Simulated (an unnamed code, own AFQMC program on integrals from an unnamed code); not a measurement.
**H2OF (doublet): quantum Monte Carlo beside coupled cluster at distance O1–H3 along a hydrogen transfer = 1.102 Å, cc-pVTZ**

How near does AFQMC come to the top of the ladder for H2OF (doublet)?

Program: unnamed code, Gaussian basis, and an in-house AFQMC program on its integrals; all values are calculated. Level of theory: cc-pVTZ, frozen cores. These are calculated values, not measurements.

The runs, in order: PBE (unrestricted); r2SCAN (unrestricted); PBE0 (unrestricted); B3LYP (unrestricted); wB97M-V (unrestricted); CCSD(T) on UHF; B2PLYP (unrestricted); CCSD(T) on UHF; CCSD(T) on UHF; Phaseless AFQMC, CISD trial on UHF.

## (1) The geometry

The geometry derives from fragments relaxed apart (PBE0/def2-TZVP) and kept rigid, so it is no stationary point. A hydrogen atom is moved between rigid fragments.

4 atoms, charge 0, spin multiplicity 2.

Atoms are counted from 1 here; the program's logs count them from 0.

Bond lengths: O1–H2 0.960 Å, O1–H3 1.102 Å. Angles: H2–O1–H3 105.1°.

Geometry (Å):

```xyz
4
FH2O
O    -1.2340   -0.0252    0.0000
H    -1.4834    0.9013    0.0000
H    -0.1320   -0.0252    0.0000
F     1.1250   -0.0252    0.0000
```

## (2) PBE (unrestricted)

Input file in.yaml:

```yaml
crystal:
  periodic: [false, false, false]
  atoms:
    - {symbol: O, position_ang: [-1.234049, -0.025232, 0.000000]}
    - {symbol: H, position_ang: [-1.483358, 0.901344, 0.000000]}
    - {symbol: H, position_ang: [-0.132049, -0.025232, 0.000000]}
    - {symbol: F, position_ang: [1.124951, -0.025232, 0.000000]}
basis:
  gaussian: {orbitals: cc-pVTZ}
magnetization: {spin_polarized: true, initial_magnetization: 1}
hamiltonian: {xc: {name: PBE}}
output: {orbitals: {seedname: orbitals}}
```

Run with:

```sh
> dft run in.yaml --threads 1 --pin off --events-out ev --progress --plain --max-ram 5632MiB --backend cpu
```

The program printed:

```text
Functional definition: PBE
  name "PBE"
  cite "Perdew, Burke & Ernzerhof, Phys. Rev. Lett. 77, 3865 (1996) doi:10.1103/PhysRevLett.77.3865"
  parent pbe
  parameter kappa = 0.804
  parameter beta = 0.06672455060314922
  exchange = pbe_x(kappa = kappa, mu = beta*pi^2/3)
  correlation = pbe_c(beta = beta)
433 factors; their error is unknown
mean field evaluation 1: about -4783.4437 eV, gradient 4.4e1 eV
mean field evaluation 2: about -4746.0336 eV, gradient 1.0e2 eV
mean field evaluation 4: about -4787.3181 eV, gradient 2.6e1 eV
mean field evaluation 8: about -4790.1295 eV, gradient 1.3e1 eV
mean field evaluation 16: about -4790.9477 eV, gradient 1.6e-5 eV
mean field evaluation 32: about -4790.7079 eV, gradient 3.6e-3 eV
mean field evaluation 64: about -4790.3977 eV, gradient 1.3e0 eV
mean field evaluation 96: about -4789.8978 eV, gradient 1.4e1 eV
mean field -4790.94772607 eV, -176.0640815121 hartree, gradient 2.1e-6 eV, S^2 0.751931; 10 other end points of the search recorded, 0 dependent functions left out
reference -4790.94774141 eV, -176.0640820757 hartree; 10, 9 occupied and 78, 79 virtual orbitals, 433 factors
Total energy: -4790.94774141 eV, -176.0640820757 hartree
```

It took 4.6 s on 1 thread of AMD EPYC 7R13 (Zen 3), shared host; peak memory 1.6 GiB.

From the report: ⟨S²⟩ of the determinant 0.752 (pure doublet: 0.75).

## (3) r2SCAN (unrestricted)

Edit in.yaml of step 2 so:

```diff
@@ -10,3 +10,2 @@
 magnetization: {spin_polarized: true, initial_magnetization: 1}
-hamiltonian: {xc: {name: PBE}}
-output: {orbitals: {seedname: orbitals}}
+hamiltonian: {xc: {name: r2SCAN}}
```

The command is unchanged.

The program printed, shortened:

```text
Functional definition: r2SCAN
  name "r2SCAN"
  cite "Furness, Kaplan, Ning, Perdew & Sun, J. Phys. Chem. Lett. 11, 8208 (2020) doi:10.1021/acs.jpclett.0c02405"
  cite "Furness, Kaplan, Ning, Perdew & Sun, J. Phys. Chem. Lett. 11, 9248 (2020) doi:10.1021/acs.jpclett.0c03077"
  parent r2scan
[...]
433 factors; their error is unknown
[...]
mean field -4793.34228758 eV, -176.1520800244 hartree, gradient 6.0e-6 eV, S^2 0.753897; 11 other end points of the search recorded, 0 dependent functions left out
reference -4793.34229211 eV, -176.1520801908 hartree; 10, 9 occupied and 78, 79 virtual orbitals, 433 factors
Total energy: -4793.34229211 eV, -176.1520801908 hartree
```

Wall time 11 s (1 thread of AMD EPYC 7R13 (Zen 3), shared host); peak memory 1.6 GiB.

From the report: ⟨S²⟩ of the determinant 0.754 (pure doublet: 0.75).

## (4) PBE0 (unrestricted)

Edit in.yaml of step 3 so:

```diff
@@ -10,2 +10,3 @@
 magnetization: {spin_polarized: true, initial_magnetization: 1}
-hamiltonian: {xc: {name: r2SCAN}}
+hamiltonian: {xc: {name: PBE0}}
+output: {orbitals: {seedname: orbitals}}
```

Same command.

The program printed:

```text
Functional definition: PBE0
  name "PBE0"
  cite "Adamo & Barone, J. Chem. Phys. 110, 6158 (1999) doi:10.1063/1.478522"
  cite "Perdew, Burke & Ernzerhof, Phys. Rev. Lett. 77, 3865 (1996) doi:10.1103/PhysRevLett.77.3865"
  parent pbe
  parameter a = 0.25
  parameter kappa = 0.804
  parameter beta = 0.06672455060314922
  exchange = (1 - a)*pbe_x(kappa = kappa, mu = beta*pi^2/3) + a*exact_x
  correlation = pbe_c(beta = beta)
433 factors; their error is unknown
mean field evaluation 1: about -4788.3931 eV, gradient 2.6e1 eV
mean field evaluation 2: about -4785.0638 eV, gradient 3.9e1 eV
mean field evaluation 4: about -4790.3652 eV, gradient 1.1e0 eV
mean field evaluation 8: about -4790.3712 eV, gradient 3.2e-2 eV
mean field evaluation 16: about -4790.3691 eV, gradient 2.0e-5 eV
mean field evaluation 32: about -4790.4219 eV, gradient 2.6e-5 eV
mean field -4790.42192278 eV, -176.0447585976 hartree, gradient 5.6e-6 eV, S^2 0.761488; 8 other end points of the search recorded, 0 dependent functions left out
reference -4790.42193351 eV, -176.0447589919 hartree; 10, 9 occupied and 78, 79 virtual orbitals, 433 factors
Total energy: -4790.42193351 eV, -176.0447589919 hartree
```

Wall time 4.4 s (1 thread of AMD EPYC 7R13 (Zen 3), shared host); peak memory 1.6 GiB.

From the report: ⟨S²⟩ of the determinant 0.761 (pure doublet: 0.75).

## (5) B3LYP (unrestricted)

Edit in.yaml of step 4 so:

```diff
@@ -10,3 +10,2 @@
 magnetization: {spin_polarized: true, initial_magnetization: 1}
-hamiltonian: {xc: {name: PBE0}}
-output: {orbitals: {seedname: orbitals}}
+hamiltonian: {xc: {name: B3LYP}}
```

Same command.

The program printed, shortened:

```text
Functional definition: B3LYP
  name "B3LYP"
  cite "Stephens, Devlin, Chabalowski & Frisch, J. Phys. Chem. 98, 11623 (1994) doi:10.1021/j100096a001"
  cite "Becke, Phys. Rev. A 38, 3098 (1988) doi:10.1103/PhysRevA.38.3098"
  cite "Lee, Yang & Parr, Phys. Rev. B 37, 785 (1988) doi:10.1103/PhysRevB.37.785"
  cite "Vosko, Wilk & Nusair, Can. J. Phys. 58, 1200 (1980) doi:10.1139/p80-159"
[...]
433 factors; their error is unknown
[...]
mean field -4795.43908756 eV, -176.2291360026 hartree, gradient 4.3e-6 eV, S^2 0.758188; 8 other end points of the search recorded, 0 dependent functions left out
reference -4795.43920520 eV, -176.2291403258 hartree; 10, 9 occupied and 78, 79 virtual orbitals, 433 factors
Total energy: -4795.43920520 eV, -176.2291403258 hartree
```

Run time: 4.9 s. Hardware: 1 thread of AMD EPYC 7R13 (Zen 3), shared host; peak memory 1.6 GiB.

From the report: ⟨S²⟩ of the determinant 0.758 (pure doublet: 0.75).

## (6) wB97M-V (unrestricted)

Edit in.yaml of step 5 so:

```diff
@@ -10,2 +10,3 @@
 magnetization: {spin_polarized: true, initial_magnetization: 1}
-hamiltonian: {xc: {name: B3LYP}}
+hamiltonian: {xc: {name: wB97M-V}}
+output: {orbitals: {seedname: orbitals}}
```

Launched as before.

The program printed, shortened:

```text
Functional definition: wB97M-V
  name "wB97M-V"
  cite "Mardirossian & Head-Gordon, J. Chem. Phys. 144, 214110 (2016) doi:10.1063/1.4952647"
  cite "Becke, J. Chem. Phys. 107, 8554 (1997) doi:10.1063/1.475007"
  cite "Vydrov & Van Voorhis, J. Chem. Phys. 133, 244103 (2010) doi:10.1063/1.3521275"
  # Of w^i u^j: cxij and so on, Table III.
[...]
  gx(w, u) = 1 - cx + cx01*u + cx10*w
  gss(w, u) = css00 + css04*u^4 + css10*w + css20*w^2 + css43*w^4*u^3
  gos(w, u) = cos00 + cos10*w + (cos20 + cos21*u)*w^2 + (cos60 + cos61*u)*w^6
[...]
      + integral(e_c_pw_mod_opposite_spin*gos(b97_w_opposite, b97_u_opposite)) + vv10(b, c)
433 factors; their error is unknown
96 factors; integrals over basis functions are off by at most 1.4e-5 eV
[...]
mean field -4793.52560833 eV, -176.1588169379 hartree, gradient 7.0e-6 eV, S^2 0.761641; 5 other end points of the search recorded, 0 dependent functions left out
reference -4793.52562723 eV, -176.1588176324 hartree; 10, 9 occupied and 78, 79 virtual orbitals, 433 factors
Total energy: -4793.52562723 eV, -176.1588176324 hartree
```

Run time: 13 s. Hardware: 1 thread of AMD EPYC 7R13 (Zen 3), shared host; peak memory 1.6 GiB.

From the report: ⟨S²⟩ of the determinant 0.762 (pure doublet: 0.75).

## (7) CCSD(T) on UHF

Edit in.yaml of step 6 so:

```diff
@@ -10,3 +10,2 @@
 magnetization: {spin_polarized: true, initial_magnetization: 1}
-hamiltonian: {xc: {name: wB97M-V}}
-output: {orbitals: {seedname: orbitals}}
+correlation: {method: ccsd_t, electrons: outside_noble_gas, hamiltonian_folder: ham}
```

Run with:

```sh
> dft run in.yaml --threads 1 --pin off --events-out ev --progress --plain --max-ram 16896MiB --backend cuda --devices 0, --max-vram 18GiB
```

The program printed, shortened:

```text
Functional definition: HF
  name "HF"
  cite "Fock, Z. Phys. 61, 126 (1930) doi:10.1007/BF01340294"
  parent pbe
[...]
538 factors; integrals over basis functions are off by at most 1.1e-3 eV
[...]
mean field -4773.33814292 eV, -175.4169412675 hartree, gradient 3.7e-6 eV, S^2 0.756881; 10 other end points of the search recorded, 0 dependent functions left out
determinant -4773.33814292 eV, -175.4169412675 hartree, with singles and doubles -4786.84882242 eV, -175.9134495814 hartree
determinant -4773.26597198 eV, -175.4142890343 hartree, with singles and doubles -4787.05513491 eV, -175.9210314255 hartree
determinant -4773.04826921 eV, -175.4062886051 hartree, with singles and doubles -4786.39975610 eV, -175.8969466984 hartree
determinant -4772.05201976 eV, -175.3696771132 hartree, with singles and doubles -4786.69391765 eV, -175.9077569359 hartree
[...]
determinant -4772.05201976 eV, -175.3696771132 hartree, with singles and doubles -4786.67254340 eV, -175.9069714467 hartree
determinant -4773.33814292 eV, -175.4169412675 hartree, with singles and doubles -4786.88034021 eV, -175.9146078386 hartree
determinant -4773.26597198 eV, -175.4142890343 hartree, with singles and doubles -4787.07049751 eV, -175.9215959907 hartree
determinant -4772.05201976 eV, -175.3696771132 hartree, with singles and doubles -4786.74075264 eV, -175.9094780902 hartree
[...]
2 core orbitals not correlated: weight in the atoms' cores, before any rotation towards them, 1.000 or more for the frozen orbitals, at most 0.000 for the correlated occupied ones
reference -4773.26597198 eV, -175.4142890343 hartree; 8, 7 occupied and 78, 79 virtual orbitals, 538 factors
second order -13.21978336 eV of doubles, -0.00000000 eV of singles
cycle   1  -13.80452529 eV  change    2.5e-7 eV  update   2.4e-6
perturbative correction -0.41537126 eV, -0.0152646124 hartree
Total energy: -4787.48586853 eV, -175.9368605938 hartree
```

Wall time 39 s (1 × NVIDIA H100 80GB HBM3 with 1 thread of AMD EPYC 7R13 (Zen 3), shared host); peak host memory 1.6 GiB.

From the report: ⟨S²⟩ of the determinant 0.803 (pure doublet: 0.75); correlation -14.2199 eV; T1 0.033; largest double amplitude 0.04.

This run also writes the integrals to the folder ham.

## (8) B2PLYP (unrestricted)

Edit in.yaml of step 7 so:

```diff
@@ -10,2 +10,3 @@
 magnetization: {spin_polarized: true, initial_magnetization: 1}
-correlation: {method: ccsd_t, electrons: outside_noble_gas, hamiltonian_folder: ham}
+hamiltonian: {xc: {name: B2PLYP}}
+correlation: {electrons: outside_noble_gas}
```

Run with:

```sh
> dft run in.yaml --threads 1 --pin off --events-out ev --progress --plain --max-ram 5632MiB --backend cpu
```

The program printed, shortened:

```text
Functional definition: B2PLYP
  name "B2PLYP"
  cite "Grimme, J. Chem. Phys. 124, 034108 (2006) doi:10.1063/1.2148954"
  cite "Becke, Phys. Rev. A 38, 3098 (1988) doi:10.1103/PhysRevA.38.3098"
  cite "Lee, Yang & Parr, Phys. Rev. B 37, 785 (1988) doi:10.1103/PhysRevB.37.785"
[...]
538 factors; integrals over basis functions are off by at most 1.1e-3 eV
[...]
mean field -4787.94107362 eV, -175.9535890726 hartree, gradient 2.3e-6 eV, S^2 0.777627; 8 other end points of the search recorded, 0 dependent functions left out
2 core orbitals not correlated: weight in the atoms' cores, before any rotation towards them, 1.000 or more for the frozen orbitals, at most 0.000 for the correlated occupied ones
reference -4787.94114661 eV, -175.9535917547 hartree; 8, 7 occupied and 78, 79 virtual orbitals, 538 factors
second order -16.14333259 eV of doubles, -0.00000000 eV of singles
Total energy: -4792.29984641 eV, -176.1137710179 hartree
```

Run time: 6 s. Hardware: 1 thread of AMD EPYC 7R13 (Zen 3), shared host; peak memory 1.6 GiB.

From the report: ⟨S²⟩ of the determinant 0.778 (pure doublet: 0.75).

## (9) CCSD(T) on UHF

Edit in.yaml of step 8 so:

```diff
@@ -8,5 +8,4 @@
 basis:
-  gaussian: {orbitals: cc-pVTZ}
+  gaussian: {orbitals: def2-TZVPP}
 magnetization: {spin_polarized: true, initial_magnetization: 1}
-hamiltonian: {xc: {name: B2PLYP}}
-correlation: {electrons: outside_noble_gas}
+correlation: {method: ccsd_t, electrons: outside_noble_gas}
```

Run with:

```sh
> dft run in.yaml --threads 1 --pin off --events-out ev --progress --plain --max-ram 16896MiB --backend cuda --devices 0, --max-vram 18GiB
```

The program printed, shortened:

```text
Functional definition: HF
  name "HF"
  cite "Fock, Z. Phys. 61, 126 (1930) doi:10.1007/BF01340294"
  parent pbe
[...]
576 factors; integrals over basis functions are off by at most 1.1e-3 eV
[...]
mean field -4773.69635432 eV, -175.4301052936 hartree, gradient 1.2e-6 eV, S^2 0.756974; 10 other end points of the search recorded, 0 dependent functions left out
determinant -4773.69635432 eV, -175.4301052936 hartree, with singles and doubles -4787.17218152 eV, -175.9253328092 hartree
determinant -4773.56086980 eV, -175.4251263295 hartree, with singles and doubles -4787.31340837 eV, -175.9305227999 hartree
determinant -4773.36711631 eV, -175.4180060198 hartree, with singles and doubles -4786.66709275 eV, -175.9067711391 hartree
determinant -4772.42142696 eV, -175.3832525773 hartree, with singles and doubles -4786.99992780 eV, -175.9190026015 hartree
[...]
determinant -4772.42142696 eV, -175.3832525773 hartree, with singles and doubles -4786.98027711 eV, -175.9182804521 hartree
determinant -4773.69635432 eV, -175.4301052936 hartree, with singles and doubles -4787.19984616 eV, -175.9263494659 hartree
determinant -4773.56086980 eV, -175.4251263295 hartree, with singles and doubles -4787.32986347 eV, -175.9311275137 hartree
determinant -4772.42142696 eV, -175.3832525773 hartree, with singles and doubles -4787.06107671 eV, -175.9212497825 hartree
2 core orbitals not correlated: weight in the atoms' cores, before any rotation towards them, 1.000 or more for the frozen orbitals, at most 0.000 for the correlated occupied ones
reference -4773.56086980 eV, -175.4251263295 hartree; 8, 7 occupied and 80, 81 virtual orbitals, 576 factors
second order -13.15467694 eV of doubles, -0.00000000 eV of singles
cycle   1  -13.76899452 eV  change   -8.6e-7 eV  update   2.6e-6
perturbative correction -0.41496371 eV, -0.0152496352 hartree
Total energy: -4787.74482804 eV, -175.9463771806 hartree
```

Run time: 39 s. Hardware: 1 × NVIDIA H100 80GB HBM3 with 1 thread of AMD EPYC 7R13 (Zen 3), shared host; peak host memory 1.6 GiB.

From the report: ⟨S²⟩ of the determinant 0.803 (pure doublet: 0.75); correlation -14.1840 eV; T1 0.035; largest double amplitude 0.05.

## (10) CCSD(T) on UHF

Edit in.yaml of step 9 so:

```diff
@@ -8,3 +8,3 @@
 basis:
-  gaussian: {orbitals: def2-TZVPP}
+  gaussian: {orbitals: "def2-QZVPP.json"}
 magnetization: {spin_polarized: true, initial_magnetization: 1}
```

Same command.

The program printed, shortened:

```text
Functional definition: HF
  name "HF"
  cite "Fock, Z. Phys. 61, 126 (1930) doi:10.1007/BF01340294"
  parent pbe
[...]
1091 factors; integrals over basis functions are off by at most 1.6e-3 eV
[...]
mean field -4773.95255974 eV, -175.4395206693 hartree, gradient 3.2e-6 eV, S^2 0.757176; 10 other end points of the search recorded, 0 dependent functions left out
determinant -4773.95255974 eV, -175.4395206693 hartree, with singles and doubles -4788.67164970 eV, -175.9804372483 hartree
determinant -4773.77817817 eV, -175.4331122646 hartree, with singles and doubles -4788.73303051 eV, -175.9826929514 hartree
determinant -4773.60285323 eV, -175.4266691920 hartree, with singles and doubles -4788.12392179 eV, -175.9603086187 hartree
determinant -4772.70339064 eV, -175.3936145516 hartree, with singles and doubles -4788.45259699 eV, -175.9723872098 hartree
[...]
determinant -4772.70339064 eV, -175.3936145516 hartree, with singles and doubles -4788.31625603 eV, -175.9673767717 hartree
determinant -4773.95255974 eV, -175.4395206693 hartree, with singles and doubles -4788.56365289 eV, -175.9764684386 hartree
determinant -4773.77817817 eV, -175.4331122646 hartree, with singles and doubles -4788.63008991 eV, -175.9789099542 hartree
determinant -4772.70339064 eV, -175.3936145516 hartree, with singles and doubles -4788.41835598 eV, -175.9711288758 hartree
2 core orbitals not correlated: weight in the atoms' cores, before any rotation towards them, 1.000 or more for the frozen orbitals, at most 0.000 for the correlated occupied ones
reference -4773.77817817 eV, -175.4331122646 hartree; 8, 7 occupied and 164, 165 virtual orbitals, 1091 factors
second order -14.35349286 eV of doubles, -0.00000000 eV of singles
cycle   1  -14.85191516 eV  change   -3.4e-6 eV  update   1.3e-6
perturbative correction -0.50238472 eV, -0.0184622979 hartree
Total energy: -4789.13247805 eV, -175.9973723776 hartree
```

Run time: 55 s. Hardware: 1 × NVIDIA H100 80GB HBM3 with 1 thread of AMD EPYC 7R13 (Zen 3), shared host; peak host memory 1.6 GiB.

From the report: ⟨S²⟩ of the determinant 0.804 (pure doublet: 0.75); correlation -15.3543 eV; T1 0.036; largest double amplitude 0.04.

## (11) Phaseless AFQMC, CISD trial on UHF

It reads the integrals that the CCSD(T) run on this determinant wrote.

Run with:

```sh
> afqmc ham --method phaseless --trial cisd --walkers 1400 --populations 20 --least-time 60 --time-step 0.005 --steps-per-block 50 --equilibration-blocks 28 --max-blocks 4000 --target-error 0.00023 --factor-cut 1e-05 --start spin_pure --seed 657 --release-times 0.24,0.51,0.99,1.5 --release-step 0.03 --release-every 4 --taylor-order 6
```

The program printed:

```text
orbitals 86  electrons 8 7  factors 537 of 538
reference energy -175.41428903 Eh
CCSD correlation -0.50730701 Eh in 19 cycles, weight of the determinant in the CISD state 0.8651
energy of the start -175.917307 Eh
 block  time / (1/Eh)  mean weight  energy / Eh
     1     0.250  1.0011  -175.918959
     2     0.500  0.9992  -175.926862
     3     0.750  1.0008  -175.932095
     4     1.000  1.0003  -175.935913
     5     1.250  1.0004  -175.938375
     6     1.500  0.9997  -175.936959
     7     1.750  0.9993  -175.939546
     8     2.000  1.0003  -175.936043
     9     2.250  1.0004  -175.934523
    10     2.500  0.9991  -175.936293
    11     2.750  0.9994  -175.937323
    13     3.250  0.9981  -175.935812
    15     3.750  0.9999  -175.935905
    17     4.250  0.9990  -175.935401
    19     4.750  0.9997  -175.938285
    21     5.250  0.9999  -175.938729
    23     5.750  0.9992  -175.933851
    25     6.250  1.0013  -175.938513
    27     6.750  1.0001  -175.934869
    29     7.250  1.0008  -175.935413
    31     7.750  0.9998  -175.934200
    33     8.250  0.9996  -175.936436
    35     8.750  0.9993  -175.935583
    37     9.250  1.0000  -175.937541
    39     9.750  1.0007  -175.938622
    41    10.250  1.0005  -175.936310
    43    10.750  1.0004  -175.937044
    45    11.250  1.0007  -175.937602
    47    11.750  0.9999  -175.936115
    49    12.250  1.0000  -175.937198
    51    12.750  1.0000  -175.937700
    53    13.250  1.0008  -175.939592
    55    13.750  0.9998  -175.936038
    57    14.250  0.9997  -175.939355
    59    14.750  0.9996  -175.936401
    61    15.250  0.9992  -175.935802
    63    15.750  0.9993  -175.940813
    65    16.250  0.9996  -175.939229
    67    16.750  1.0009  -175.937296
    69    17.250  0.9999  -175.935820
    71    17.750  1.0014  -175.935713
    73    18.250  1.0012  -175.935414
    75    18.750  0.9992  -175.934444
    77    19.250  1.0007  -175.936766
    79    19.750  1.0006  -175.935752
    81    20.250  1.0003  -175.937247
    83    20.750  1.0004  -175.936083
    85    21.250  0.9995  -175.935752
    87    21.750  1.0003  -175.937240
    89    22.250  1.0009  -175.934659
    91    22.750  0.9996  -175.934336
    93    23.250  1.0015  -175.934631
    95    23.750  1.0001  -175.935552
    97    24.250  1.0004  -175.939623
    99    24.750  1.0005  -175.937216
   101    25.250  1.0005  -175.934388
error from the spread of 20 populations
released: time / (1/Eh)  energy / Eh  error  mean overlap
  0.24  -175.937380  0.000316  0.9902
  0.51  -175.937880  0.000413  0.9785
  0.99  -175.938436  0.000430  0.9602
  1.50  -175.938516  0.000751  0.9432
energy -175.936847 +/- 0.000312 Eh
```

Energy -4787.4855 ± 0.0085 eV. Caveats: constraint bias not in the error.

## (12) All levels side by side

On the UHF determinant, counted from CCSD(T) (a yardstick, not exact):

```csv
level,energy (eV),from CCSD(T) (kJ/mol),statistical error (kJ/mol)
HF,-4773.2660,+1372.0,
MP2,-4786.4858,+96.5,
CCSD,-4787.0705,+40.1,
CCSD(T),-4787.4859,0.0,
"Phaseless AFQMC, CISD trial, step 0.005, 1400 walkers",-4787.4855,0.0,0.8
```

The functionals' totals stand on their own zeros and serve differences with other points: PBE -4790.948 eV; r2SCAN -4793.342 eV; PBE0 -4790.422 eV; B3LYP -4795.439 eV; wB97M-V -4793.526 eV; B2PLYP -4792.300 eV.

## (13) What came out

| quantity | value |
| --- | --- |
| Phaseless AFQMC, CISD trial on UHF from CCSD(T) | 0.0 ± 0.8 kJ/mol |

In words: On UHF the phaseless walk with the CISD trial lies 0.0 kJ/mol from CCSD(T), within three error bars. Error bars are statistical and leave out the constraint, the time step and what remains of the start.
